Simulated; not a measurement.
# BNH₃ (doublet): PBE, revPBE, r2SCAN, PBE0, B3LYP, wB97M-V over vertical spin and charge gaps and displaced geometries, cc-pVDZ, part 2 of 3

Gaussian basis; cc-pVDZ, all electrons in the functionals.

**17. PBE0, charge 0, quartet**

File in.yaml:

```yaml
crystal:
  periodic: [false, false, false]
  atoms:
    - {symbol: B, position_ang: [0.000000, -0.179775, 0.786527]}
    - {symbol: N, position_ang: [0.000000, 0.067403, -0.564987]}
    - {symbol: H, position_ang: [0.000000, 0.657847, 1.639246]}
    - {symbol: H, position_ang: [0.000000, 0.995722, -0.965199]}
    - {symbol: H, position_ang: [0.000000, -0.661987, -1.258945]}
basis:
  gaussian: {orbitals: cc-pVDZ}
magnetization: {spin_polarized: true, initial_magnetization: 3}
hamiltonian: {xc: {name: PBE0}}
output: {orbitals: {seedname: orbitals}}
```

The run is started by

```bash
$ dft run in.yaml --threads 1 --pin off --events-out ev --progress --plain --max-ram 2393MiB
```

The program printed, shortened:

```text
Functional definition: PBE0
  name "PBE0"
  cite "Adamo & Barone, J. Chem. Phys. 110, 6158 (1999) doi:10.1063/1.478522"
  cite "Perdew, Burke & Ernzerhof, Phys. Rev. Lett. 77, 3865 (1996) doi:10.1103/PhysRevLett.77.3865"
  parent pbe
[...]
396 factors; integrals over basis functions are off by at most 1.3e-3 eV
[...]
mean field -2205.03397683 eV, -81.0335040228 hartree, gradient 6.2e-5 eV, S^2 3.756537; 2 other end points of the search recorded, 0 dependent functions left out
reference -2205.03399923 eV, -81.0335048461 hartree; 9, 6 occupied and 34, 37 virtual orbitals, 396 factors
Total energy: -2205.03399923 eV, -81.0335048461 hartree
```

It took 0.99 s on 1 thread of Arm Neoverse V1, shared host.

From the report: ⟨S²⟩ of the determinant 3.757 (pure quartet: 3.75).

From charge 0, doublet: +601.6 kJ/mol.

Orbitals, density, ELF and potential are computed afterwards from the orbital file.

Frontier orbitals at PBE0/cc-pVDZ (alpha spin), with the share of their density that lies nearest to each atom:

```csv
orbital,energy (eV),lies on
HOMO,-2.61,B1 71 %; H3 14 %; N2 11 %
LUMO,0.28,"H4, H5 about 40 % each; N2 13 %"
```

ELF in a plane through or near 5 of the atoms.

Values, 10 rows by 14 columns:
```
0.00 0.00 0.00 0.00 0.00 0.00 0.00 0.00 0.00 0.00 0.00 0.00 0.00 0.00
0.00 0.00 0.00 0.00 0.00 0.00 0.04 0.19 0.24 0.12 0.02 0.00 0.00 0.00
0.00 0.00 0.00 0.00 0.01 0.00 0.11 0.60 0.73 0.49 0.14 0.01 0.00 0.00
0.00 0.00 0.00 0.17 0.87 0.66 0.11 0.54 0.76 0.58 0.19 0.02 0.00 0.00
0.00 0.00 0.00 0.58 0.98 0.99 0.74 0.69 0.97 0.64 0.83 0.38 0.03 0.00
0.00 0.00 0.00 0.05 0.42 0.73 0.16 0.84 0.53 0.99 1.00 0.94 0.18 0.00
0.00 0.00 0.00 0.00 0.35 0.95 0.97 0.31 0.32 0.96 0.99 0.79 0.08 0.00
0.00 0.00 0.00 0.00 0.28 0.90 0.88 0.15 0.02 0.25 0.34 0.06 0.00 0.00
0.00 0.00 0.00 0.00 0.01 0.04 0.05 0.00 0.00 0.00 0.00 0.00 0.00 0.00
0.00 0.00 0.00 0.00 0.00 0.00 0.00 0.00 0.00 0.00 0.00 0.00 0.00 0.00
```
The map spans 8.7 Å across and 7.1 Å up, centred on the molecule. Atoms in the plane (x, y in Å): B1 (0.8, 0.5), N2 (-0.5, 0.0), H3 (1.8, -0.2), H4 (-0.7, -1.0), H5 (-1.3, 0.6).

log10 of the density (e/Å³) in the same plane.

Ten even steps from '0' (-4.0) to '9' (1.3):
```
0000000000000111111000000000
0000000000011222222210000000
0000000000112233333221000000
0000000011223344444332110000
0000000122233445544432210000
0000012334444556655543221000
0000012445555566666543321000
0000123567776677776654332100
0000123567777778977665432100
0000123567789887877775432100
0000023456789877777775432100
0000012456778766666665432100
0000012356777665556654432100
0000001345666554444443321000
0000001234555443333332211000
0000000123343322222221100000
0000000112222211111110000000
0000000001111000000000000000
0000000000000000000000000000
0000000000000000000000000000
```
The map spans 8.7 Å across and 7.1 Å up, centred on the molecule. Atoms in the plane (x, y in Å): B1 (0.8, 0.5), N2 (-0.5, 0.0), H3 (1.8, -0.2), H4 (-0.7, -1.0), H5 (-1.3, 0.6).

On the surface of density 0.002 e/bohr³ the electrostatic potential runs from -2.03 V near B1 to 3.29 V near H5.

The spin density lies nearest to B1 54 %; N2 31 %; H3 6 %.

**18. PBE0, charge 1, singlet**

in.yaml, as its differences from that of step 17:

```diff
@@ -10,4 +10,4 @@
   gaussian: {orbitals: cc-pVDZ}
-magnetization: {spin_polarized: true, initial_magnetization: 3}
+total_charge: 1
 hamiltonian: {xc: {name: PBE0}}
-output: {orbitals: {seedname: orbitals}}
+output: {forces: true, orbitals: {seedname: orbitals}}
```

Same command.

The program printed, shortened:

```text
Functional definition: PBE0
  name "PBE0"
  cite "Adamo & Barone, J. Chem. Phys. 110, 6158 (1999) doi:10.1063/1.478522"
  cite "Perdew, Burke & Ernzerhof, Phys. Rev. Lett. 77, 3865 (1996) doi:10.1103/PhysRevLett.77.3865"
  parent pbe
[...]
396 factors; integrals over basis functions are off by at most 1.3e-3 eV
[...]
Atom 1 at     0.000000     0.067403    -0.564987 Å, force    -0.000000    -2.833069     2.844568 eV/Å
Atom 2 at     0.000000     0.657847     1.639246 Å, force    -0.000000    -1.268029     1.368505 eV/Å
Atom 3 at     0.000000     0.995722    -0.965199 Å, force     0.000000     0.778118     0.124691 eV/Å
Atom 4 at     0.000000    -0.661987    -1.258945 Å, force     0.000000    -0.474979    -0.746950 eV/Å
Dipole moment:    -0.000000    -0.174414     0.151636 e Å
```

Run time: 0.66 s. Hardware: 1 thread of Arm Neoverse V1, shared host.

From charge 0, doublet: +781.2 kJ/mol.

**19. PBE0, charge 1, triplet**

in.yaml, as its differences from that of step 18:

```diff
@@ -11,3 +11,4 @@
 total_charge: 1
+magnetization: {spin_polarized: true, initial_magnetization: 2}
 hamiltonian: {xc: {name: PBE0}}
-output: {forces: true, orbitals: {seedname: orbitals}}
+output: {orbitals: {seedname: orbitals}}
```

Launched as before.

The program printed, shortened:

```text
Functional definition: PBE0
  name "PBE0"
  cite "Adamo & Barone, J. Chem. Phys. 110, 6158 (1999) doi:10.1063/1.478522"
  cite "Perdew, Burke & Ernzerhof, Phys. Rev. Lett. 77, 3865 (1996) doi:10.1103/PhysRevLett.77.3865"
  parent pbe
[...]
396 factors; integrals over basis functions are off by at most 1.3e-3 eV
[...]
mean field -2199.82631246 eV, -80.8421258870 hartree, gradient 5.7e-5 eV, S^2 2.002941; 3 other end points of the search recorded, 0 dependent functions left out
reference -2199.82633342 eV, -80.8421266575 hartree; 8, 6 occupied and 35, 37 virtual orbitals, 396 factors
Total energy: -2199.82633342 eV, -80.8421266575 hartree
```

It took 1.6 s on 1 thread of Arm Neoverse V1, shared host.

From the report: ⟨S²⟩ of the determinant 2.003 (pure triplet: 2.00).

From charge 0, doublet: +1104.1 kJ/mol.

**20. PBE0, displaced geometry v1**

File in.yaml:

```yaml
crystal:
  periodic: [false, false, false]
  atoms:
    - {symbol: B, position_ang: [0.004276, -0.172380, 0.797684]}
    - {symbol: N, position_ang: [0.003443, 0.058656, -0.564983]}
    - {symbol: H, position_ang: [0.051407, 0.708410, 1.596636]}
    - {symbol: H, position_ang: [-0.051370, 0.983470, -0.978006]}
    - {symbol: H, position_ang: [-0.093754, -0.658059, -1.323242]}
basis:
  gaussian: {orbitals: cc-pVDZ}
magnetization: {spin_polarized: true, initial_magnetization: 1}
hamiltonian: {xc: {name: PBE0}}
output: {orbitals: {seedname: orbitals}}
```

Launched as before.

The program printed, shortened:

```text
Functional definition: PBE0
  name "PBE0"
  cite "Adamo & Barone, J. Chem. Phys. 110, 6158 (1999) doi:10.1063/1.478522"
  cite "Perdew, Burke & Ernzerhof, Phys. Rev. Lett. 77, 3865 (1996) doi:10.1103/PhysRevLett.77.3865"
  parent pbe
[...]
396 factors; integrals over basis functions are off by at most 1.3e-3 eV
[...]
mean field -2211.22278833 eV, -81.2609386503 hartree, gradient 5.0e-5 eV, S^2 0.753646; 0 other end points of the search recorded, 0 dependent functions left out
reference -2211.22280987 eV, -81.2609394422 hartree; 8, 7 occupied and 35, 36 virtual orbitals, 396 factors
Total energy: -2211.22280987 eV, -81.2609394422 hartree
```

It took 0.81 s on 1 thread of Arm Neoverse V1, shared host.

From the report: ⟨S²⟩ of the determinant 0.754 (pure doublet: 0.75).

From charge 0, doublet: +4.5 kJ/mol.

The fields below are evaluated on a grid from the run's orbitals.

Frontier orbitals at PBE0/cc-pVDZ (alpha spin), with the share of their density that lies nearest to each atom:

| orbital | energy (eV) | lies on |
| --- | --- | --- |
| HOMO-1 | -8.65 | N2 66 %; B1 18 %; H4, H5 about 7 % each |
| HOMO | -5.36 | B1 76 %; H3 13 % |
| LUMO | 0.31 | B1 60 %; N2 17 %; H3 17 % |

ELF in a plane through or near 5 of the atoms.

Ten even steps from '0' (0.00) to '9' (1.00):
```
0000000000000000000000000000
0000000000000000000000000000
0000000000000000000000000000
0000000000011000000000000000
0000000002565200000000000000
0000000037999720003442000000
0000000048999830037887410000
0000000027999830279999851000
0000000003798742489999971000
0000001346751575599999982000
0000014899863685159999962000
0000017999986764827997420000
0000017999974552137763100000
0000003898631257998752000000
0000000454200268999862000000
0000000000000379999872000000
0000000000001378999851000000
0000000000000145665210000000
0000000000000001111000000000
0000000000000000000000000000
```
The map spans 8.7 Å across and 7.1 Å up, centred on the molecule. Atoms in the plane (x, y in Å): B1 (0.8, -0.5), N2 (-0.5, 0.0), H3 (1.8, 0.2), H4 (-0.7, 1.0), H5 (-1.4, -0.6).

On the surface of density 0.002 e/bohr³ the electrostatic potential runs from -1.06 V near B1 to 1.89 V near H5.

The spin density lies nearest to B1 79 %; H3 9 %.

**21. PBE0, displaced geometry v2**

File in.yaml:

```yaml
crystal:
  periodic: [false, false, false]
  atoms:
    - {symbol: B, position_ang: [0.090245, -0.176681, 0.782730]}
    - {symbol: N, position_ang: [-0.074630, 0.078871, -0.557191]}
    - {symbol: H, position_ang: [0.001991, 0.636891, 1.638862]}
    - {symbol: H, position_ang: [0.085099, 0.919496, -0.947369]}
    - {symbol: H, position_ang: [-0.017959, -0.757346, -1.343998]}
basis:
  gaussian: {orbitals: cc-pVDZ}
magnetization: {spin_polarized: true, initial_magnetization: 1}
hamiltonian: {xc: {name: PBE0}}
output: {orbitals: {seedname: orbitals}}
```

Launched as before.

The program printed, shortened:

```text
Functional definition: PBE0
  name "PBE0"
  cite "Adamo & Barone, J. Chem. Phys. 110, 6158 (1999) doi:10.1063/1.478522"
  cite "Perdew, Burke & Ernzerhof, Phys. Rev. Lett. 77, 3865 (1996) doi:10.1103/PhysRevLett.77.3865"
  parent pbe
[...]
397 factors; integrals over basis functions are off by at most 1.1e-3 eV
[...]
mean field -2210.72748960 eV, -81.2427367578 hartree, gradient 6.3e-5 eV, S^2 0.753423; 0 other end points of the search recorded, 0 dependent functions left out
reference -2210.72751153 eV, -81.2427375639 hartree; 8, 7 occupied and 35, 36 virtual orbitals, 397 factors
Total energy: -2210.72751153 eV, -81.2427375639 hartree
```

It took 0.81 s on 1 thread of Arm Neoverse V1, shared host.

From the report: ⟨S²⟩ of the determinant 0.753 (pure doublet: 0.75).

From charge 0, doublet: +52.3 kJ/mol.

**22. B3LYP, charge 0, doublet**

File in.yaml:

```yaml
crystal:
  periodic: [false, false, false]
  atoms:
    - {symbol: B, position_ang: [0.000000, -0.179775, 0.786527]}
    - {symbol: N, position_ang: [0.000000, 0.067403, -0.564987]}
    - {symbol: H, position_ang: [0.000000, 0.657847, 1.639246]}
    - {symbol: H, position_ang: [0.000000, 0.995722, -0.965199]}
    - {symbol: H, position_ang: [0.000000, -0.661987, -1.258945]}
basis:
  gaussian: {orbitals: cc-pVDZ}
magnetization: {spin_polarized: true, initial_magnetization: 1}
hamiltonian: {xc: {name: B3LYP}}
```

Same command.

The program printed, shortened:

```text
Functional definition: B3LYP
  name "B3LYP"
  cite "Stephens, Devlin, Chabalowski & Frisch, J. Phys. Chem. 98, 11623 (1994) doi:10.1021/j100096a001"
  cite "Becke, Phys. Rev. A 38, 3098 (1988) doi:10.1103/PhysRevA.38.3098"
  cite "Lee, Yang & Parr, Phys. Rev. B 37, 785 (1988) doi:10.1103/PhysRevB.37.785"
  cite "Vosko, Wilk & Nusair, Can. J. Phys. 58, 1200 (1980) doi:10.1139/p80-159"
[...]
396 factors; integrals over basis functions are off by at most 1.3e-3 eV
[...]
mean field -2214.19825036 eV, -81.3702848633 hartree, gradient 3.2e-5 eV, S^2 0.752327; 0 other end points of the search recorded, 0 dependent functions left out
reference -2214.19843735 eV, -81.3702917349 hartree; 8, 7 occupied and 35, 36 virtual orbitals, 396 factors
Total energy: -2214.19843735 eV, -81.3702917349 hartree
```

Wall time 0.84 s (1 thread of Arm Neoverse V1, shared host).

From the report: ⟨S²⟩ of the determinant 0.752 (pure doublet: 0.75).

**23. B3LYP, charge 0, quartet**

in.yaml, as its differences from that of step 22:

```diff
@@ -10,3 +10,3 @@
   gaussian: {orbitals: cc-pVDZ}
-magnetization: {spin_polarized: true, initial_magnetization: 1}
+magnetization: {spin_polarized: true, initial_magnetization: 3}
 hamiltonian: {xc: {name: B3LYP}}
```

The command is unchanged.

The program printed, shortened:

```text
Functional definition: B3LYP
  name "B3LYP"
  cite "Stephens, Devlin, Chabalowski & Frisch, J. Phys. Chem. 98, 11623 (1994) doi:10.1021/j100096a001"
  cite "Becke, Phys. Rev. A 38, 3098 (1988) doi:10.1103/PhysRevA.38.3098"
  cite "Lee, Yang & Parr, Phys. Rev. B 37, 785 (1988) doi:10.1103/PhysRevB.37.785"
  cite "Vosko, Wilk & Nusair, Can. J. Phys. 58, 1200 (1980) doi:10.1139/p80-159"
[...]
396 factors; integrals over basis functions are off by at most 1.3e-3 eV
[...]
mean field -2207.75862424 eV, -81.1336329682 hartree, gradient 2.4e-5 eV, S^2 3.755058; 2 other end points of the search recorded, 0 dependent functions left out
reference -2207.75881155 eV, -81.1336398517 hartree; 9, 6 occupied and 34, 37 virtual orbitals, 396 factors
Total energy: -2207.75881155 eV, -81.1336398517 hartree
```

Run time: 1.1 s. Hardware: 1 thread of Arm Neoverse V1, shared host.

From the report: ⟨S²⟩ of the determinant 3.755 (pure quartet: 3.75).

From charge 0, doublet: +621.3 kJ/mol.

**24. B3LYP, charge 1, singlet**

in.yaml, as its differences from that of step 23:

```diff
@@ -10,3 +10,3 @@
   gaussian: {orbitals: cc-pVDZ}
-magnetization: {spin_polarized: true, initial_magnetization: 3}
+total_charge: 1
 hamiltonian: {xc: {name: B3LYP}}
```

Same command.

The program printed, shortened:

```text
Functional definition: B3LYP
  name "B3LYP"
  cite "Stephens, Devlin, Chabalowski & Frisch, J. Phys. Chem. 98, 11623 (1994) doi:10.1021/j100096a001"
  cite "Becke, Phys. Rev. A 38, 3098 (1988) doi:10.1103/PhysRevA.38.3098"
  cite "Lee, Yang & Parr, Phys. Rev. B 37, 785 (1988) doi:10.1103/PhysRevB.37.785"
  cite "Vosko, Wilk & Nusair, Can. J. Phys. 58, 1200 (1980) doi:10.1139/p80-159"
[...]
526 factors; their error is unknown
[...]
mean field -2206.13571316 eV, -81.0739920860 hartree, gradient 5.8e-6 eV, S^2 0.000000; 0 other end points of the search recorded, 0 dependent functions left out
reference -2206.13588582 eV, -81.0739984313 hartree; 7, 7 occupied and 36, 36 virtual orbitals, 526 factors
Total energy: -2206.13588582 eV, -81.0739984313 hartree
```

Run time: 0.54 s. Hardware: 1 thread of Arm Neoverse V1, shared host.

From charge 0, doublet: +777.9 kJ/mol.

**25. B3LYP, charge 1, triplet**

in.yaml, as its differences from that of step 24:

```diff
@@ -11,2 +11,3 @@
 total_charge: 1
+magnetization: {spin_polarized: true, initial_magnetization: 2}
 hamiltonian: {xc: {name: B3LYP}}
```

Launched as before.

The program printed, shortened:

```text
Functional definition: B3LYP
  name "B3LYP"
  cite "Stephens, Devlin, Chabalowski & Frisch, J. Phys. Chem. 98, 11623 (1994) doi:10.1021/j100096a001"
  cite "Becke, Phys. Rev. A 38, 3098 (1988) doi:10.1103/PhysRevA.38.3098"
  cite "Lee, Yang & Parr, Phys. Rev. B 37, 785 (1988) doi:10.1103/PhysRevB.37.785"
  cite "Vosko, Wilk & Nusair, Can. J. Phys. 58, 1200 (1980) doi:10.1139/p80-159"
[...]
396 factors; integrals over basis functions are off by at most 1.3e-3 eV
[...]
mean field -2202.67334459 eV, -80.9467523881 hartree, gradient 5.5e-5 eV, S^2 2.002424; 3 other end points of the search recorded, 0 dependent functions left out
reference -2202.67351989 eV, -80.9467588303 hartree; 8, 6 occupied and 35, 37 virtual orbitals, 396 factors
Total energy: -2202.67351989 eV, -80.9467588303 hartree
```

Wall time 1.8 s (1 thread of Arm Neoverse V1, shared host).

From the report: ⟨S²⟩ of the determinant 2.002 (pure triplet: 2.00).

From charge 0, doublet: +1112.0 kJ/mol.

**26. B3LYP, displaced geometry v1**

File in.yaml:

```yaml
crystal:
  periodic: [false, false, false]
  atoms:
    - {symbol: B, position_ang: [0.004276, -0.172380, 0.797684]}
    - {symbol: N, position_ang: [0.003443, 0.058656, -0.564983]}
    - {symbol: H, position_ang: [0.051407, 0.708410, 1.596636]}
    - {symbol: H, position_ang: [-0.051370, 0.983470, -0.978006]}
    - {symbol: H, position_ang: [-0.093754, -0.658059, -1.323242]}
basis:
  gaussian: {orbitals: cc-pVDZ}
magnetization: {spin_polarized: true, initial_magnetization: 1}
hamiltonian: {xc: {name: B3LYP}}
```

Launched as before.

The program printed, shortened:

```text
Functional definition: B3LYP
  name "B3LYP"
  cite "Stephens, Devlin, Chabalowski & Frisch, J. Phys. Chem. 98, 11623 (1994) doi:10.1021/j100096a001"
  cite "Becke, Phys. Rev. A 38, 3098 (1988) doi:10.1103/PhysRevA.38.3098"
  cite "Lee, Yang & Parr, Phys. Rev. B 37, 785 (1988) doi:10.1103/PhysRevB.37.785"
  cite "Vosko, Wilk & Nusair, Can. J. Phys. 58, 1200 (1980) doi:10.1139/p80-159"
[...]
396 factors; integrals over basis functions are off by at most 1.3e-3 eV
[...]
mean field -2214.15765452 eV, -81.3687929937 hartree, gradient 3.5e-5 eV, S^2 0.752396; 0 other end points of the search recorded, 0 dependent functions left out
reference -2214.15784210 eV, -81.3687998872 hartree; 8, 7 occupied and 35, 36 virtual orbitals, 396 factors
Total energy: -2214.15784210 eV, -81.3687998872 hartree
```

Run time: 0.81 s. Hardware: 1 thread of Arm Neoverse V1, shared host.

From the report: ⟨S²⟩ of the determinant 0.752 (pure doublet: 0.75).

From charge 0, doublet: +3.9 kJ/mol.

**27. B3LYP, displaced geometry v2**

File in.yaml:

```yaml
crystal:
  periodic: [false, false, false]
  atoms:
    - {symbol: B, position_ang: [0.090245, -0.176681, 0.782730]}
    - {symbol: N, position_ang: [-0.074630, 0.078871, -0.557191]}
    - {symbol: H, position_ang: [0.001991, 0.636891, 1.638862]}
    - {symbol: H, position_ang: [0.085099, 0.919496, -0.947369]}
    - {symbol: H, position_ang: [-0.017959, -0.757346, -1.343998]}
basis:
  gaussian: {orbitals: cc-pVDZ}
magnetization: {spin_polarized: true, initial_magnetization: 1}
hamiltonian: {xc: {name: B3LYP}}
```

Same command.

The program printed, shortened:

```text
Functional definition: B3LYP
  name "B3LYP"
  cite "Stephens, Devlin, Chabalowski & Frisch, J. Phys. Chem. 98, 11623 (1994) doi:10.1021/j100096a001"
  cite "Becke, Phys. Rev. A 38, 3098 (1988) doi:10.1103/PhysRevA.38.3098"
  cite "Lee, Yang & Parr, Phys. Rev. B 37, 785 (1988) doi:10.1103/PhysRevB.37.785"
  cite "Vosko, Wilk & Nusair, Can. J. Phys. 58, 1200 (1980) doi:10.1139/p80-159"
[...]
397 factors; integrals over basis functions are off by at most 1.1e-3 eV
[...]
mean field -2213.67187020 eV, -81.3509407491 hartree, gradient 4.4e-5 eV, S^2 0.752250; 0 other end points of the search recorded, 0 dependent functions left out
reference -2213.67206005 eV, -81.3509477259 hartree; 8, 7 occupied and 35, 36 virtual orbitals, 397 factors
Total energy: -2213.67206005 eV, -81.3509477259 hartree
```

Run time: 0.81 s. Hardware: 1 thread of Arm Neoverse V1, shared host.

From the report: ⟨S²⟩ of the determinant 0.752 (pure doublet: 0.75).

From charge 0, doublet: +50.8 kJ/mol.

**28. wB97M-V, charge 0, doublet**

File in.yaml:

```yaml
crystal:
  periodic: [false, false, false]
  atoms:
    - {symbol: B, position_ang: [0.000000, -0.179775, 0.786527]}
    - {symbol: N, position_ang: [0.000000, 0.067403, -0.564987]}
    - {symbol: H, position_ang: [0.000000, 0.657847, 1.639246]}
    - {symbol: H, position_ang: [0.000000, 0.995722, -0.965199]}
    - {symbol: H, position_ang: [0.000000, -0.661987, -1.258945]}
basis:
  gaussian: {orbitals: cc-pVDZ}
magnetization: {spin_polarized: true, initial_magnetization: 1}
hamiltonian: {xc: {name: wB97M-V}}
output: {forces: true, orbitals: {seedname: orbitals}}
```

The command is unchanged.

The program printed:

```text
Functional definition: wB97M-V
  name "wB97M-V"
  cite "Mardirossian & Head-Gordon, J. Chem. Phys. 144, 214110 (2016) doi:10.1063/1.4952647"
  cite "Becke, J. Chem. Phys. 107, 8554 (1997) doi:10.1063/1.475007"
  cite "Vydrov & Van Voorhis, J. Chem. Phys. 133, 244103 (2010) doi:10.1063/1.3521275"
  # Of w^i u^j: cxij and so on, Table III.
  parameter omega = 0.3/bohr
  parameter cx = 0.15
  parameter cx01 = 1.007
  parameter cx10 = 0.259
  parameter css00 = 0.443
  parameter css04 = -1.437
  parameter css10 = -4.535
  parameter css20 = -3.390
  parameter css43 = 4.278
  parameter cos00 = 1.000
  parameter cos10 = 1.358
  parameter cos20 = 2.924
  parameter cos21 = -8.812
  parameter cos60 = -1.390
  parameter cos61 = 9.142
  parameter b = 6.0
  parameter c = 0.01
  gx(w, u) = 1 - cx + cx01*u + cx10*w
  gss(w, u) = css00 + css04*u^4 + css10*w + css20*w^2 + css43*w^4*u^3
  gos(w, u) = cos00 + cos10*w + (cos20 + cos21*u)*w^2 + (cos60 + cos61*u)*w^6
  exchange = spin_sum(e_x_unif_sr(omega)*gx(b97_w, b97_u_x)) + cx*exact_x_sr(omega) + exact_x_lr(omega)
  correlation = spin_sum(e_c_pw_mod_same_spin*gss(b97_w, b97_u_same))
      + integral(e_c_pw_mod_opposite_spin*gos(b97_w_opposite, b97_u_opposite)) + vv10(b, c)
396 factors; integrals over basis functions are off by at most 1.3e-3 eV
136 factors; integrals over basis functions are off by at most 1.3e-5 eV
mean field evaluation 1: about -2209.8667 eV, gradient 2.6e1 eV
mean field evaluation 2: about -2210.3610 eV, gradient 2.5e1 eV
mean field evaluation 4: about -2212.7519 eV, gradient 6.9e-1 eV
mean field evaluation 8: about -2212.7586 eV, gradient 1.9e-2 eV
mean field evaluation 16: about -2212.7586 eV, gradient 1.6e-5 eV
mean field -2212.75858214 eV, -81.3173780321 hartree, gradient 1.6e-5 eV, S^2 0.752590; 0 other end points of the search recorded, 0 dependent functions left out
the calculation of the forces begins
reference -2212.75861270 eV, -81.3173791552 hartree; 8, 7 occupied and 35, 36 virtual orbitals, 396 factors
Total energy: -2212.75861270 eV, -81.3173791552 hartree
Atom 0 at     0.000000    -0.179775     0.786527 Å, force    -0.000000    -0.162423     0.037378 eV/Å
Atom 1 at     0.000000     0.067403    -0.564987 Å, force    -0.000000    -0.042420     0.147437 eV/Å
Atom 2 at     0.000000     0.657847     1.639246 Å, force     0.000000     0.141862     0.141546 eV/Å
Atom 3 at     0.000000     0.995722    -0.965199 Å, force     0.000000     0.275720    -0.109742 eV/Å
Atom 4 at     0.000000    -0.661987    -1.258945 Å, force     0.000000    -0.212739    -0.216620 eV/Å
Dipole moment:    -0.000000     0.164743    -0.480920 e Å
```

Wall time 4.1 s (1 thread of Arm Neoverse V1, shared host).

From the report: ⟨S²⟩ of the determinant 0.753 (pure doublet: 0.75).

(Continued in part 3 of 3.)
